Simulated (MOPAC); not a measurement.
Input for MOPAC: PM7 on C2H6O (SMILES CCO).

```
PM7 1SCF PRECISE CHARGE=0 THREADS=1
C2H6O

C      0.10627768 1     1.30190163 1     3.88946145 1
C     -0.26573410 1    -0.16433204 1     3.76023277 1
O      0.54387969 1    -0.85828299 1     2.81156471 1
H     -0.55684819 1     1.80556117 1     4.59648825 1
H      0.03174193 1     1.80513665 1     2.92485074 1
H      1.13009959 1     1.41547836 1     4.25690967 1
H     -0.21462462 1    -0.66129672 1     4.73638981 1
H     -1.28697466 1    -0.26858558 1     3.39238715 1
H      1.46909995 1    -0.75187827 1     3.05878175 1
```

Program output:

```
*******************************************************************************
 **                                                                           **
 **                              MOPAC v23.2.5                                **
 **                                                                           **
 *******************************************************************************
 ** MOPAC's Digital Object Identifier: https://doi.org/10.5281/zenodo.6511958 **
 **                                                                           **
 ** Please cite the open-source release paper for use of this MOPAC version:  **
 ** J. E. Moussa and J. J. P. Stewart (2026)                                  **
 ** MOPAC: An open-source semiempirical molecular orbital program             **
 ** J. Open Source Softw., 11(119), 8025, https://doi.org/10.21105/joss.08025 **
 *******************************************************************************

                              PM7 CALCULATION RESULTS

 *******************************************************************************
 *  PM7        - The PM7 Hamiltonian to be used
 *
 *
 *
 *                 CHARGE ON SYSTEM = 0
 *
 *
 *
 *  PRECISE    - TIGHTER CRITERIA TO BE USED
 *  1SCF       - DO 1 SCF AND THEN STOP
 *  THREADS=1  - MULTI-THREADING NOT USED
 *  T=         - A TIME OF 172800.0 SECONDS REQUESTED
 *  DUMP=N     - RESTART FILE WRITTEN EVERY 7200.0 SECONDS REQUESTED
 *******************************************************************************
PM7 1SCF PRECISE CHARGE=0 THREADS=1
 C2H6O

   ATOM   CHEMICAL          X               Y               Z
  NUMBER   SYMBOL      (ANGSTROMS)     (ANGSTROMS)     (ANGSTROMS)

     1       C          0.10627768  *   1.30190163  *   3.88946145  *
     2       C         -0.26573410  *  -0.16433204  *   3.76023277  *
     3       O          0.54387969  *  -0.85828299  *   2.81156471  *
     4       H         -0.55684819  *   1.80556117  *   4.59648825  *
     5       H          0.03174193  *   1.80513665  *   2.92485074  *
     6       H          1.13009959  *   1.41547836  *   4.25690967  *
     7       H         -0.21462462  *  -0.66129672  *   4.73638981  *
     8       H         -1.28697466  *  -0.26858558  *   3.39238715  *
     9       H          1.46909995  *  -0.75187827  *   3.05878175  *



          CARTESIAN COORDINATES

    NO.       ATOM           X           Y           Z

     1         C          0.1063      1.3019      3.8895
     2         C         -0.2657     -0.1643      3.7602
     3         O          0.5439     -0.8583      2.8116
     4         H         -0.5568      1.8056      4.5965
     5         H          0.0317      1.8051      2.9249
     6         H          1.1301      1.4155      4.2569
     7         H         -0.2146     -0.6613      4.7364
     8         H         -1.2870     -0.2686      3.3924
     9         H          1.4691     -0.7519      3.0588

 General Reference for PM7:
 "Optimization of Parameters for Semiempirical Methods VI: More Modifications to the
 NDDO Approximations and Re-optimization of Parameters", J. J. P. Stewart, J. Mol. Mod., 1:32, 19 (2013)
 https://link.springer.com/article/10.1007/s00894-012-1667-x

           Empirical Formula: C2 H6 O  =     9 atoms



      MOLECULAR POINT GROUP   :   C1


      RHF CALCULATION, NO. OF DOUBLY OCCUPIED LEVELS = 10


 -------------------------------------------------------------------------------
 PM7 1SCF PRECISE CHARGE=0 THREADS=1
 C2H6O



     1SCF WAS SPECIFIED, SO BFGS WAS NOT USED
     SCF FIELD WAS ACHIEVED


                              PM7 CALCULATION
                                                       MOPAC v23.2.5 Linux




          FINAL HEAT OF FORMATION =        -57.00317 KCAL/MOL =    -238.50126 KJ/MOL


          COSMO AREA              =         87.19 SQUARE ANGSTROMS
          COSMO VOLUME            =         68.96 CUBIC ANGSTROMS

          IONIZATION POTENTIAL    =         10.696117 EV
          HOMO LUMO ENERGIES (EV) =        -10.696  2.935
          NO. OF FILLED LEVELS    =         10
          MOLECULAR WEIGHT        =         46.0688         POINT GROUP:  C1

          MOLECULAR DIMENSIONS (Angstroms)

            Atom       Atom       Distance
            H     9    H     4     3.60687
            H     6    H     8     3.06328
            H     5    H     7     2.78513


          SCF CALCULATIONS        =          1





   ATOM   CHEMICAL          X               Y               Z
  NUMBER   SYMBOL      (ANGSTROMS)     (ANGSTROMS)     (ANGSTROMS)

     1       C          0.10627768  *   1.30190163  *   3.88946145  *
     2       C         -0.26573410  *  -0.16433204  *   3.76023277  *
     3       O          0.54387969  *  -0.85828299  *   2.81156471  *
     4       H         -0.55684819  *   1.80556117  *   4.59648825  *
     5       H          0.03174193  *   1.80513665  *   2.92485074  *
     6       H          1.13009959  *   1.41547836  *   4.25690967  *
     7       H         -0.21462462  *  -0.66129672  *   4.73638981  *
     8       H         -1.28697466  *  -0.26858558  *   3.39238715  *
     9       H          1.46909995  *  -0.75187827  *   3.05878175  *

                             CARTESIAN COORDINATES

   1    C        0.106277680     1.301901630     3.889461450
   2    C       -0.265734100    -0.164332040     3.760232770
   3    O        0.543879690    -0.858282990     2.811564710
   4    H       -0.556848190     1.805561170     4.596488250
   5    H        0.031741930     1.805136650     2.924850740
   6    H        1.130099590     1.415478360     4.256909670
   7    H       -0.214624620    -0.661296720     4.736389810
   8    H       -1.286974660    -0.268585580     3.392387150
   9    H        1.469099950    -0.751878270     3.058781750


           Empirical Formula: C2 H6 O  =     9 atoms



      MOLECULAR POINT GROUP   :   C1


                  EIGENVALUES
 -29.63437 -26.49604 -21.66171 -17.21880 -15.70305 -15.13984 -13.53559 -13.03685
 -11.95610 -10.69612   2.93473   4.02154   5.19344   5.45031   5.71104   5.85529
   6.30652   6.72264


              NET ATOMIC CHARGES AND DIPOLE CONTRIBUTIONS

  ATOM NO.   TYPE          CHARGE      No. of ELECS.   s-Pop       p-Pop
    1          C          -0.493709        4.4937     1.05694     3.43677
    2          C           0.012713        3.9873     1.07264     2.91464
    3          O          -0.533750        6.5337     1.85250     4.68125
    4          H           0.153455        0.8465     0.84655
    5          H           0.161644        0.8384     0.83836
    6          H           0.147902        0.8521     0.85210
    7          H           0.110481        0.8895     0.88952
    8          H           0.136533        0.8635     0.86347
    9          H           0.304730        0.6953     0.69527
 DIPOLE           X         Y         Z       TOTAL
 POINT-CHG.    -0.053     1.213     1.696     2.086
 HYBRID         0.416     0.048    -0.042     0.421
 SUM            0.363     1.262     1.654     2.112


          ATOMIC ORBITAL ELECTRON POPULATIONS

     Atom    s        px        py        pz
    1  C   1.05694   1.17354   1.07749   1.18575
    2  C   1.07264   1.00142   0.93038   0.98284
    3  O   1.85250   1.32887   1.77846   1.57393
    4  H   0.84655
    5  H   0.83836
    6  H   0.85210
    7  H   0.88952
    8  H   0.86347
    9  H   0.69527

 **********************
 *                    *
 * JOB ENDED NORMALLY *
 *                    *
 **********************




 == MOPAC DONE ==
```

The run finished.

Cost: about 0.06 core-seconds (a rough figure).
